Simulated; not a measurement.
**BHO (singlet): from Hartree-Fock to the top rungs at distance B1–O2 = 4.025 Å, 6-31G**

How much of the correlation energy of BHO (singlet) does each wave-function method recover here?

Program: an electronic-structure code, Gaussian basis. Level of theory: 6-31G, core rule «outside noble gas», up to 2 orbitals frozen. These are calculated values, not measurements.

The runs, in order: UHF; CCSD(T) on RHF; BCCD(T) on RHF; CISD; CCSDT(Q) on RHF; CCSDTQ on RHF; CASSCF and MRCISD+Q, 2 electrons in 2 orbitals; CASSCF and NEVPT2, 2 electrons in 2 orbitals; CASSCF and MRCISD+Q, 10 electrons in 9 orbitals; CASSCF and MRCISD+Q(relaxed), 10 electrons in 9 orbitals; CASSCF and NEVPT2, 10 electrons in 9 orbitals; Full CI.

22 further runs of the same task are left out: 8 for a known fault of the program, 8 that didn't finish, 6 set aside as unsound or not needed.

### Step 1. The system

The geometry derives from a PBE0/def2-TZVP stationary point (not a proven minimum). One bond is set to the value named and the two fragments are kept rigid.

3 atoms, charge 0, spin multiplicity 1.

Atoms are counted from 1 here; the program's logs count them from 0.

Bond lengths: B1–H3 1.173 Å.

In the tables R marks a restricted determinant and U an unrestricted one; 'pair' is the active space of 2 electrons in 2 orbitals; 'valence' is the active space of 10 electrons in 9 orbitals; energies count from the table's Hartree-Fock row.

### Step 2. UHF

in.yaml reads:

```yaml
crystal:
  periodic: [false, false, false]
  atoms:
    - {symbol: B, position_ang: [0.000000, 0.000000, 0.950764]}
    - {symbol: O, position_ang: [0.000000, 0.000000, -3.074236]}
    - {symbol: H, position_ang: [0.000000, 0.000000, 2.123471]}
basis:
  gaussian: {orbitals: 6-31G}
magnetization: {spin_polarized: true, initial_magnetization: 0}
hamiltonian: {xc: hf}
output: {orbitals: {seedname: orbitals}}
```

Run with:

```console
$ dft run in.yaml --threads 1 --pin off --events-out ev --progress --plain --max-ram 2393MiB
```

What it wrote, cut to the lines that bear on the results:

```text
Functional definition: HF
  name "HF"
  cite "Fock, Z. Phys. 61, 126 (1930) doi:10.1007/BF01340294"
  parent pbe
[...]
233 factors; integrals over basis functions are off by at most 2.9e-4 eV
[...]
mean field -2717.91978375 eV, -99.8817097805 hartree, gradient 1.3e-6 eV, S^2 2.003404; 12 other end points of the search recorded, 0 dependent functions left out
reference -2717.91978375 eV, -99.8817097805 hartree; 7, 7 occupied and 13, 13 virtual orbitals, 233 factors
Total energy: -2717.91978375 eV, -99.8817097805 hartree
```

It took 1.2 s on 1 thread of Intel Xeon Platinum 8375C at 2.90GHz, shared host.

From the report: ⟨S²⟩ of the determinant 2.003 (pure singlet: 0.00). The determinant is far from a pure spin state, so its energy mixes those of several spin states (harmless only where they are near-degenerate, as at dissociation).

The unrestricted solution breaks the spin symmetry, so the restricted determinant is unstable here.

### Step 3. CCSD(T) on RHF

in.yaml: that of step 2 with these lines changed.

```diff
@@ -8,4 +8,4 @@
   gaussian: {orbitals: 6-31G}
-magnetization: {spin_polarized: true, initial_magnetization: 0}
-hamiltonian: {xc: hf}
-output: {orbitals: {seedname: orbitals}}
+magnetization: {spin_polarized: false}
+correlation: {method: ccsd_t, electrons: outside_noble_gas}
+output: {forces: true}
```

Same command.

What it wrote, cut to the lines that bear on the results:

```text
Functional definition: HF
  name "HF"
  cite "Fock, Z. Phys. 61, 126 (1930) doi:10.1007/BF01340294"
  parent pbe
[...]
233 factors; integrals over basis functions are off by at most 2.9e-4 eV
[...]
mean field -2714.75873428 eV, -99.7655433553 hartree, gradient 1.8e-6 eV, S^2 0.000000; 7 other end points of the search recorded, 0 dependent functions left out; unrestricted orbitals would lower it
[...]
determinant -2714.75873428 eV, -99.7655433553 hartree, with singles and doubles -2718.72627488 eV, -99.9113477832 hartree
[...]
WARN: in the space of 8 natural orbitals, full CI finds another state of this spin 1.084 eV below this run's state, or below the method's energy where it doesn't find this run's state
[...]
Total energy: -2719.04323094 eV, -99.9229957033 hartree
Atom 0 at     0.000000     0.000000     0.950764 Å, force     0.000000    -0.000000    -2.012192 eV/Å
Atom 1 at     0.000000     0.000000    -3.074236 Å, force     0.000000     0.000000     0.048425 eV/Å
Atom 2 at     0.000000     0.000000     2.123471 Å, force    -0.000000     0.000000     1.963767 eV/Å
Dipole moment:    -0.000000     0.000000     0.268169 e Å
```

Wall time 1.9 s (1 thread of Intel Xeon Platinum 8375C at 2.90GHz, shared host).

From the report: correlation -4.2845 eV; T1 0.009; largest double amplitude 0.31. The report marks this result as in doubt.

### Step 4. BCCD(T) on RHF

in.yaml: that of step 3 with these lines changed.

```diff
@@ -9,3 +9,2 @@
 magnetization: {spin_polarized: false}
-correlation: {method: ccsd_t, electrons: outside_noble_gas}
-output: {forces: true}
+correlation: {method: bccd_t, electrons: outside_noble_gas}
```

Launched as before.

What it wrote, cut to the lines that bear on the results:

```text
Functional definition: HF
  name "HF"
  cite "Fock, Z. Phys. 61, 126 (1930) doi:10.1007/BF01340294"
  parent pbe
[...]
233 factors; integrals over basis functions are off by at most 2.9e-4 eV
[...]
mean field -2714.75873428 eV, -99.7655433553 hartree, gradient 1.8e-6 eV, S^2 0.000000; 7 other end points of the search recorded, 0 dependent functions left out; unrestricted orbitals would lower it
[...]
determinant -2714.75873428 eV, -99.7655433553 hartree, with singles and doubles -2718.72627488 eV, -99.9113477832 hartree
[...]
reference -2714.75873428 eV, -99.7655433553 hartree; 5, 5 occupied and 13, 13 virtual orbitals, 233 factors
second order -2.82271586 eV of doubles, -0.00000000 eV of singles
cycle   1  -4.12976951 eV  change   -7.3e-4 eV  update   1.8e-3
[...]
cycle  18  -4.12934993 eV  change   -5.4e-6 eV  update   2.9e-6
perturbative correction -0.15648946 eV, -0.0057508816 hartree
WARN: in the space of 8 natural orbitals, full CI finds another state of this spin 1.086 eV below this run's state, or below the method's energy where it doesn't find this run's state
Total energy: -2719.04457367 eV, -99.9230450478 hartree
```

It took 1.4 s on 1 thread of Intel Xeon Platinum 8375C at 2.90GHz, shared host.

From the report: correlation -4.2858 eV; largest double amplitude 0.31. The report marks this result as in doubt.

### Step 5. CISD

in.yaml: that of step 4 with these lines changed.

```diff
@@ -8,3 +8,2 @@
   gaussian: {orbitals: 6-31G}
-magnetization: {spin_polarized: false}
-correlation: {method: bccd_t, electrons: outside_noble_gas}
+correlation: {active_space: {ras: {orbitals: [5, 0, 13], electrons: 10, max_holes: 2, max_particles: 2}, fixed_orbitals: true}}
```

Same command.

What it wrote, cut to the lines that bear on the results:

```text
Functional definition: HF
  name "HF"
  cite "Fock, Z. Phys. 61, 126 (1930) doi:10.1007/BF01340294"
  parent pbe
[...]
233 factors; integrals over basis functions are off by at most 2.9e-4 eV
[...]
mean field -2714.75873428 eV, -99.7655433553 hartree, gradient 1.8e-6 eV, S^2 0.000000; 7 other end points of the search recorded, 0 dependent functions left out
reference -2714.75873428 eV, -99.7655433553 hartree; 7, 7 occupied and 13, 13 virtual orbitals, 233 factors
state -2718.45218936 eV, -99.9012753261 hartree
Total energy: -2718.45218936 eV, -99.9012753261 hartree
```

It took 0.66 s on 1 thread of Intel Xeon Platinum 8375C at 2.90GHz, shared host.

From the report: 1,764 determinants.

### Step 6. CCSDT(Q) on RHF

in.yaml: that of step 5 with these lines changed.

```diff
@@ -8,2 +8,3 @@
   gaussian: {orbitals: 6-31G}
-correlation: {active_space: {ras: {orbitals: [5, 0, 13], electrons: 10, max_holes: 2, max_particles: 2}, fixed_orbitals: true}}
+magnetization: {spin_polarized: false}
+correlation: {method: ccsdt_q, electrons: outside_noble_gas}
```

The command is unchanged.

What it wrote, cut to the lines that bear on the results:

```text
Functional definition: HF
  name "HF"
  cite "Fock, Z. Phys. 61, 126 (1930) doi:10.1007/BF01340294"
  parent pbe
[...]
362 factors; integrals over basis functions are off by at most 9.9e-8 eV
[...]
mean field -2714.75873496 eV, -99.7655433803 hartree, gradient 1.8e-6 eV, S^2 0.000000; 7 other end points of the search recorded, 0 dependent functions left out; unrestricted orbitals would lower it
[...]
determinant -2714.75873496 eV, -99.7655433803 hartree, with singles and doubles -2718.72632004 eV, -99.9113494426 hartree
[...]
reference -2714.75873496 eV, -99.7655433803 hartree; 5, 5 occupied and 13, 13 virtual orbitals, 362 factors
second order -2.82277791 eV of doubles, -0.00000000 eV of singles
cycle   1  -3.45423492 eV  change   -6.3e-1 eV  update   8.0e-2
[...]
cycle  22  -4.33999382 eV  change    2.4e-8 eV  update   6.5e-7
perturbative correction -0.02699725 eV, -0.0009921307 hartree
WARN: in the space of 8 natural orbitals, full CI finds another state of this spin 1.076 eV below this run's state, or below the method's energy where it doesn't find this run's state
Total energy: -2719.12572603 eV, -99.9260273420 hartree
```

Run time: 2.9 s. Hardware: 1 thread of Intel Xeon Platinum 8375C at 2.90GHz, shared host.

From the report: correlation -4.3670 eV; T1 0.009; largest double amplitude 0.44. The report marks this result as in doubt.

### Step 7. CCSDTQ on RHF

in.yaml: that of step 6 with these lines changed.

```diff
@@ -9,2 +9,2 @@
 magnetization: {spin_polarized: false}
-correlation: {method: ccsdt_q, electrons: outside_noble_gas}
+correlation: {method: ccsdtq, electrons: outside_noble_gas}
```

Same command.

What it wrote, cut to the lines that bear on the results:

```text
Functional definition: HF
  name "HF"
  cite "Fock, Z. Phys. 61, 126 (1930) doi:10.1007/BF01340294"
  parent pbe
[...]
362 factors; integrals over basis functions are off by at most 9.9e-8 eV
[...]
mean field -2714.75873496 eV, -99.7655433803 hartree, gradient 1.8e-6 eV, S^2 0.000000; 7 other end points of the search recorded, 0 dependent functions left out; unrestricted orbitals would lower it
[...]
determinant -2714.75873496 eV, -99.7655433803 hartree, with singles and doubles -2718.72632004 eV, -99.9113494426 hartree
[...]
reference -2714.75873496 eV, -99.7655433803 hartree; 5, 5 occupied and 13, 13 virtual orbitals, 362 factors
second order -2.82277791 eV of doubles, -0.00000000 eV of singles
cycle   1  -3.45423486 eV  change   -6.3e-1 eV  update   8.0e-2
[...]
cycle 162  -4.37249646 eV  change   1.6e-10 eV  update   4.7e-7
WARN: in the space of 8 natural orbitals, full CI finds another state of this spin 1.075 eV below this run's state, or below the method's energy where it doesn't find this run's state
Total energy: -2719.13123142 eV, -99.9262296612 hartree
```

Run time: 1.8 min. Hardware: 1 thread of Intel Xeon Platinum 8375C at 2.90GHz, shared host.

From the report: correlation -4.3725 eV; T1 0.009; largest double amplitude 0.47. The report marks this result as in doubt.

### Step 8. CASSCF and MRCISD+Q, 2 electrons in 2 orbitals

in.yaml: that of step 7 with these lines changed.

```diff
@@ -8,3 +8,2 @@
   gaussian: {orbitals: 6-31G}
-magnetization: {spin_polarized: false}
-correlation: {method: ccsdtq, electrons: outside_noble_gas}
+correlation: {method: fic_mrcisd_q, electrons: outside_noble_gas, active_space: {window: {electrons: 2, orbitals: 2}}}
```

Same command.

What it wrote:

```text
Functional definition: HF
  name "HF"
  cite "Fock, Z. Phys. 61, 126 (1930) doi:10.1007/BF01340294"
  parent pbe
  exchange = exact_x
  correlation = 0
233 factors; integrals over basis functions are off by at most 2.9e-4 eV
mean field evaluation 1: about -2677.5238 eV, gradient 6.9e1 eV
mean field evaluation 2: about -2677.5229 eV, gradient 6.9e1 eV
mean field evaluation 4: about -2697.7633 eV, gradient 4.4e1 eV
mean field evaluation 8: about -2714.7463 eV, gradient 1.9e0 eV
mean field evaluation 16: about -2713.0468 eV, gradient 2.4e1 eV
mean field evaluation 32: about -2714.7541 eV, gradient 5.6e-1 eV
mean field evaluation 64: about -2708.4420 eV, gradient 7.9e-1 eV
mean field evaluation 96: about -2677.5238 eV, gradient 6.9e1 eV
mean field -2714.75873428 eV, -99.7655433553 hartree, gradient 1.8e-6 eV, S^2 0.000000; 7 other end points of the search recorded, 0 dependent functions left out; unrestricted orbitals would lower it
reference -2714.75873428 eV, -99.7655433553 hartree; 7, 7 occupied and 13, 13 virtual orbitals, 233 factors
state -2715.81497567 eV, -99.8043595103 hartree
contracted CI cycle   1: correlation 0.00000000 eV, 0.0000000000 hartree, residual 1.41e1 eV
contracted CI cycle   2: correlation -2.91920058 eV, -0.1072786427 hartree, residual 2.37e0 eV
contracted CI cycle   3: correlation -3.05743446 eV, -0.1123586439 hartree, residual 7.09e-1 eV
contracted CI cycle   4: correlation -3.06904468 eV, -0.1127853117 hartree, residual 2.74e-1 eV
contracted CI cycle   5: correlation -3.07051291 eV, -0.1128392681 hartree, residual 1.00e-1 eV
contracted CI cycle   6: correlation -3.07078884 eV, -0.1128494084 hartree, residual 3.89e-2 eV
contracted CI cycle   7: correlation -3.07082019 eV, -0.1128505607 hartree, residual 2.34e-2 eV
contracted CI cycle   8: correlation -3.07083123 eV, -0.1128509660 hartree, residual 1.07e-2 eV
contracted CI cycle   9: correlation -3.07083642 eV, -0.1128511570 hartree, residual 1.02e-2 eV
contracted CI cycle  10: correlation -3.07084216 eV, -0.1128513679 hartree, residual 1.24e-2 eV
contracted CI cycle  11: correlation -3.07084621 eV, -0.1128515167 hartree, residual 6.43e-3 eV
contracted CI cycle  12: correlation -3.07084692 eV, -0.1128515429 hartree, residual 2.65e-3 eV
contracted CI cycle  13: correlation -3.07084712 eV, -0.1128515502 hartree, residual 1.98e-3 eV
contracted CI cycle  14: correlation -3.07084725 eV, -0.1128515550 hartree, residual 1.61e-3 eV
contracted CI cycle  15: correlation -3.07084734 eV, -0.1128515581 hartree, residual 7.33e-4 eV
state -2715.81497567 eV, -99.8043595103 hartree; corrected -2719.13582878 eV, -99.9263986111 hartree
state -2715.22402003 eV, -99.7826422913 hartree
contracted CI cycle   1: correlation 0.00000000 eV, 0.0000000000 hartree, residual 1.48e1 eV
contracted CI cycle   2: correlation -3.03769039 eV, -0.1116330629 hartree, residual 2.86e0 eV
contracted CI cycle   3: correlation -3.23185456 eV, -0.1187684643 hartree, residual 1.12e0 eV
contracted CI cycle   4: correlation -3.28620860 eV, -0.1207659387 hartree, residual 8.42e-1 eV
contracted CI cycle   5: correlation -3.31838641 eV, -0.1219484511 hartree, residual 5.53e-1 eV
contracted CI cycle   6: correlation -3.32940608 eV, -0.1223534166 hartree, residual 4.19e-1 eV
contracted CI cycle   7: correlation -3.33509376 eV, -0.1225624349 hartree, residual 2.86e-1 eV
contracted CI cycle   8: correlation -3.33711436 eV, -0.1226366908 hartree, residual 1.79e-1 eV
contracted CI cycle   9: correlation -3.33785997 eV, -0.1226640916 hartree, residual 9.16e-2 eV
contracted CI cycle  10: correlation -3.33807395 eV, -0.1226719551 hartree, residual 3.61e-2 eV
contracted CI cycle  11: correlation -3.33810160 eV, -0.1226729713 hartree, residual 1.01e-2 eV
contracted CI cycle  12: correlation -3.33810386 eV, -0.1226730541 hartree, residual 5.18e-3 eV
contracted CI cycle  13: correlation -3.33810465 eV, -0.1226730831 hartree, residual 3.32e-3 eV
contracted CI cycle  14: correlation -3.33810549 eV, -0.1226731142 hartree, residual 4.44e-3 eV
contracted CI cycle  15: correlation -3.33810652 eV, -0.1226731519 hartree, residual 4.85e-3 eV
contracted CI cycle  16: correlation -3.33810759 eV, -0.1226731912 hartree, residual 4.77e-3 eV
contracted CI cycle  17: correlation -3.33810832 eV, -0.1226732180 hartree, residual 3.49e-3 eV
contracted CI cycle  18: correlation -3.33810874 eV, -0.1226732334 hartree, residual 1.97e-3 eV
contracted CI cycle  19: correlation -3.33810886 eV, -0.1226732381 hartree, residual 1.72e-3 eV
contracted CI cycle  20: correlation -3.33810894 eV, -0.1226732410 hartree, residual 1.07e-3 eV
contracted CI cycle  21: correlation -3.33810898 eV, -0.1226732423 hartree, residual 6.51e-4 eV
contracted CI cycle  22: correlation -3.33810900 eV, -0.1226732429 hartree, residual 5.66e-4 eV
contracted CI cycle  23: correlation -3.33810901 eV, -0.1226732436 hartree, residual 6.10e-4 eV
contracted CI cycle  24: correlation -3.33810903 eV, -0.1226732441 hartree, residual 5.87e-4 eV
contracted CI cycle  25: correlation -3.33810904 eV, -0.1226732447 hartree, residual 6.94e-4 eV
contracted CI cycle  26: correlation -3.33810906 eV, -0.1226732453 hartree, residual 4.58e-4 eV
state -2715.22402003 eV, -99.7826422913 hartree; corrected -2718.96019340 eV, -99.9199441299 hartree
state -2715.81497567 eV, -99.8043595103 hartree; corrected -2719.13582878 eV, -99.9263986111 hartree
state -2715.14489256 eV, -99.7797344103 hartree
contracted CI cycle   1: correlation 0.00000000 eV, 0.0000000000 hartree, residual 1.43e1 eV
contracted CI cycle   2: correlation -3.06932363 eV, -0.1127955630 hartree, residual 2.94e0 eV
contracted CI cycle   3: correlation -3.27563208 eV, -0.1203772588 hartree, residual 1.07e0 eV
contracted CI cycle   4: correlation -3.32163432 eV, -0.1220678099 hartree, residual 8.71e-1 eV
contracted CI cycle   5: correlation -3.34968253 eV, -0.1230985624 hartree, residual 6.63e-1 eV
contracted CI cycle   6: correlation -3.36382201 eV, -0.1236181787 hartree, residual 4.39e-1 eV
contracted CI cycle   7: correlation -3.37083549 eV, -0.1238759194 hartree, residual 3.34e-1 eV
contracted CI cycle   8: correlation -3.37320926 eV, -0.1239631539 hartree, residual 1.87e-1 eV
contracted CI cycle   9: correlation -3.37414611 eV, -0.1239975826 hartree, residual 9.83e-2 eV
contracted CI cycle  10: correlation -3.37433943 eV, -0.1240046869 hartree, residual 4.73e-2 eV
contracted CI cycle  11: correlation -3.37438660 eV, -0.1240064204 hartree, residual 1.53e-2 eV
contracted CI cycle  12: correlation -3.37439235 eV, -0.1240066317 hartree, residual 7.12e-3 eV
contracted CI cycle  13: correlation -3.37439415 eV, -0.1240066976 hartree, residual 4.83e-3 eV
contracted CI cycle  14: correlation -3.37439571 eV, -0.1240067552 hartree, residual 7.70e-3 eV
contracted CI cycle  15: correlation -3.37439994 eV, -0.1240069105 hartree, residual 1.13e-2 eV
contracted CI cycle  16: correlation -3.37440347 eV, -0.1240070404 hartree, residual 9.55e-3 eV
contracted CI cycle  17: correlation -3.37440611 eV, -0.1240071375 hartree, residual 6.49e-3 eV
contracted CI cycle  18: correlation -3.37440812 eV, -0.1240072112 hartree, residual 7.02e-3 eV
contracted CI cycle  19: correlation -3.37440955 eV, -0.1240072638 hartree, residual 5.08e-3 eV
contracted CI cycle  20: correlation -3.37441007 eV, -0.1240072829 hartree, residual 2.48e-3 eV
contracted CI cycle  21: correlation -3.37441020 eV, -0.1240072874 hartree, residual 1.01e-3 eV
contracted CI cycle  22: correlation -3.37441022 eV, -0.1240072883 hartree, residual 5.13e-4 eV
state -2715.14489256 eV, -99.7797344103 hartree; corrected -2718.97363732 eV, -99.9204381848 hartree
state -2715.81497567 eV, -99.8043595103 hartree; corrected -2719.13582878 eV, -99.9263986111 hartree
state -2715.28019853 eV, -99.7847068131 hartree
contracted CI cycle   1: correlation 0.00000000 eV, 0.0000000000 hartree, residual 1.42e1 eV
contracted CI cycle   2: correlation -2.94864458 eV, -0.1083606898 hartree, residual 2.45e0 eV
contracted CI cycle   3: correlation -3.10648089 eV, -0.1141610669 hartree, residual 1.04e0 eV
contracted CI cycle   4: correlation -3.13701854 eV, -0.1152833052 hartree, residual 7.93e-1 eV
contracted CI cycle   5: correlation -3.15877779 eV, -0.1160829428 hartree, residual 7.82e-1 eV
contracted CI cycle   6: correlation -3.19202286 eV, -0.1173046766 hartree, residual 5.95e-1 eV
contracted CI cycle   7: correlation -3.20159219 eV, -0.1176563427 hartree, residual 2.47e-1 eV
contracted CI cycle   8: correlation -3.20264402 eV, -0.1176949970 hartree, residual 1.23e-1 eV
contracted CI cycle   9: correlation -3.20302723 eV, -0.1177090797 hartree, residual 4.28e-2 eV
contracted CI cycle  10: correlation -3.20307138 eV, -0.1177107022 hartree, residual 1.99e-2 eV
contracted CI cycle  11: correlation -3.20307883 eV, -0.1177109760 hartree, residual 7.29e-3 eV
contracted CI cycle  12: correlation -3.20308127 eV, -0.1177110656 hartree, residual 7.12e-3 eV
contracted CI cycle  13: correlation -3.20308295 eV, -0.1177111273 hartree, residual 5.01e-3 eV
contracted CI cycle  14: correlation -3.20308361 eV, -0.1177111516 hartree, residual 4.05e-3 eV
contracted CI cycle  15: correlation -3.20308429 eV, -0.1177111766 hartree, residual 4.12e-3 eV
contracted CI cycle  16: correlation -3.20308549 eV, -0.1177112207 hartree, residual 5.14e-3 eV
contracted CI cycle  17: correlation -3.20308654 eV, -0.1177112592 hartree, residual 4.17e-3 eV
contracted CI cycle  18: correlation -3.20308714 eV, -0.1177112813 hartree, residual 3.61e-3 eV
contracted CI cycle  19: correlation -3.20308755 eV, -0.1177112965 hartree, residual 2.34e-3 eV
contracted CI cycle  20: correlation -3.20308767 eV, -0.1177113009 hartree, residual 8.78e-4 eV
contracted CI cycle  21: correlation -3.20308769 eV, -0.1177113014 hartree, residual 3.88e-4 eV
state -2715.28019853 eV, -99.7847068131 hartree; corrected -2718.83533147 eV, -99.9153555387 hartree
state -2715.81497567 eV, -99.8043595103 hartree; corrected -2719.13582878 eV, -99.9263986111 hartree
2 active orbitals were swapped for others, from the solution at -2715.22382372 eV, -99.7826350769 hartree to that at -2715.81497567 eV, -99.8043595103 hartree; typed "places" are swapped only where nearly empty or full, and so, without "given_window_search", are "orbital_numbers", "shells" and a window whose orbitals a file names under [Active]
Total energy: -2719.13582878 eV, -99.9263986111 hartree
```

It took 1.3 s on 1 thread of Intel Xeon Platinum 8375C at 2.90GHz, shared host.

From the report: 2 determinants; active occupations 1.04, 0.96.

[end of part 1 of 2]
